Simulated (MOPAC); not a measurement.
Input for MOPAC: PM7 on NH3 (SMILES N), a point of a bond scan (R = 2.737 Å).

```
PM7 1SCF PRECISE CHARGE=0 THREADS=1
H3N

N      0.00036149 1    -0.00090697 1     0.11164536 1
H     -1.58165321 1    -1.98938094 1    -0.90427114 1
H     -0.34890627 1     0.87822083 1    -0.25226163 1
H      0.93194570 1    -0.13449320 1    -0.26463585 1
```

It printed:

```
*******************************************************************************
 **                                                                           **
 **                              MOPAC v23.2.5                                **
 **                                                                           **
 *******************************************************************************
 ** MOPAC's Digital Object Identifier: https://doi.org/10.5281/zenodo.6511958 **
 **                                                                           **
 ** Please cite the open-source release paper for use of this MOPAC version:  **
 ** J. E. Moussa and J. J. P. Stewart (2026)                                  **
 ** MOPAC: An open-source semiempirical molecular orbital program             **
 ** J. Open Source Softw., 11(119), 8025, https://doi.org/10.21105/joss.08025 **
 *******************************************************************************

                              PM7 CALCULATION RESULTS

 *******************************************************************************
 *  PM7        - The PM7 Hamiltonian to be used
 *
 *
 *
 *                 CHARGE ON SYSTEM = 0
 *
 *
 *
 *  PRECISE    - TIGHTER CRITERIA TO BE USED
 *  1SCF       - DO 1 SCF AND THEN STOP
 *  THREADS=1  - MULTI-THREADING NOT USED
 *  T=         - A TIME OF 172800.0 SECONDS REQUESTED
 *  DUMP=N     - RESTART FILE WRITTEN EVERY 7200.0 SECONDS REQUESTED
 *******************************************************************************
PM7 1SCF PRECISE CHARGE=0 THREADS=1
 H3N

   ATOM   CHEMICAL          X               Y               Z
  NUMBER   SYMBOL      (ANGSTROMS)     (ANGSTROMS)     (ANGSTROMS)

     1       N          0.00036149  *  -0.00090697  *   0.11164536  *
     2       H         -1.58165321  *  -1.98938094  *  -0.90427114  *
     3       H         -0.34890627  *   0.87822083  *  -0.25226163  *
     4       H          0.93194570  *  -0.13449320  *  -0.26463585  *



          CARTESIAN COORDINATES

    NO.       ATOM           X           Y           Z

     1         N          0.0004     -0.0009      0.1116
     2         H         -1.5817     -1.9894     -0.9043
     3         H         -0.3489      0.8782     -0.2523
     4         H          0.9319     -0.1345     -0.2646

 General Reference for PM7:
 "Optimization of Parameters for Semiempirical Methods VI: More Modifications to the
 NDDO Approximations and Re-optimization of Parameters", J. J. P. Stewart, J. Mol. Mod., 1:32, 19 (2013)
 https://link.springer.com/article/10.1007/s00894-012-1667-x

           Empirical Formula: H3 N  =     4 atoms



      MOLECULAR POINT GROUP   :   Cs


      RHF CALCULATION, NO. OF DOUBLY OCCUPIED LEVELS = 4


 -------------------------------------------------------------------------------
 PM7 1SCF PRECISE CHARGE=0 THREADS=1
 H3N



     1SCF WAS SPECIFIED, SO BFGS WAS NOT USED
     SCF FIELD WAS ACHIEVED


                              PM7 CALCULATION
                                                       MOPAC v23.2.5 Linux




          FINAL HEAT OF FORMATION =        167.14988 KCAL/MOL =     699.35510 KJ/MOL


          COSMO AREA              =         61.43 SQUARE ANGSTROMS
          COSMO VOLUME            =         38.76 CUBIC ANGSTROMS

          IONIZATION POTENTIAL    =          7.877772 EV
          HOMO LUMO ENERGIES (EV) =         -7.878 -2.347
          NO. OF FILLED LEVELS    =          4
          MOLECULAR WEIGHT        =         17.0304         POINT GROUP:  Cs

          MOLECULAR DIMENSIONS (Angstroms)

            Atom       Atom       Distance
            H     3    H     2     3.18872
            H     4    H     2     1.57846
            N     1    H     4     0.46099


          SCF CALCULATIONS        =          1





   ATOM   CHEMICAL          X               Y               Z
  NUMBER   SYMBOL      (ANGSTROMS)     (ANGSTROMS)     (ANGSTROMS)

     1       N          0.00036149  *  -0.00090697  *   0.11164536  *
     2       H         -1.58165321  *  -1.98938094  *  -0.90427114  *
     3       H         -0.34890627  *   0.87822083  *  -0.25226163  *
     4       H          0.93194570  *  -0.13449320  *  -0.26463585  *

                             CARTESIAN COORDINATES

   1    N        0.000361490    -0.000906970     0.111645360
   2    H       -1.581653210    -1.989380940    -0.904271140
   3    H       -0.348906270     0.878220830    -0.252261630
   4    H        0.931945700    -0.134493200    -0.264635850


           Empirical Formula: H3 N  =     4 atoms



      MOLECULAR POINT GROUP   :   Cs


                  EIGENVALUES
 -31.70506 -14.96766 -10.59830  -7.87777  -2.34692   6.17028   7.61907


              NET ATOMIC CHARGES AND DIPOLE CONTRIBUTIONS

  ATOM NO.   TYPE          CHARGE      No. of ELECS.   s-Pop       p-Pop
    1          N          -0.733730        5.7337     1.79022     3.94351
    2          H           0.308700        0.6913     0.69130
    3          H           0.212515        0.7875     0.78748
    4          H           0.212515        0.7875     0.78748
 DIPOLE           X         Y         Z       TOTAL
 POINT-CHG.    -1.751    -2.187    -2.262     3.601
 HYBRID         0.487     0.626    -0.778     1.111
 SUM           -1.264    -1.561    -3.040     3.644


          ATOMIC ORBITAL ELECTRON POPULATIONS

     Atom    s        px        py        pz
    1  N   1.79022   1.24148   1.27943   1.42260
    2  H   0.69130
    3  H   0.78748
    4  H   0.78748

 **********************
 *                    *
 * JOB ENDED NORMALLY *
 *                    *
 **********************




 == MOPAC DONE ==
```

The run finished.

Cost: about 0.020 core-seconds (a rough figure).
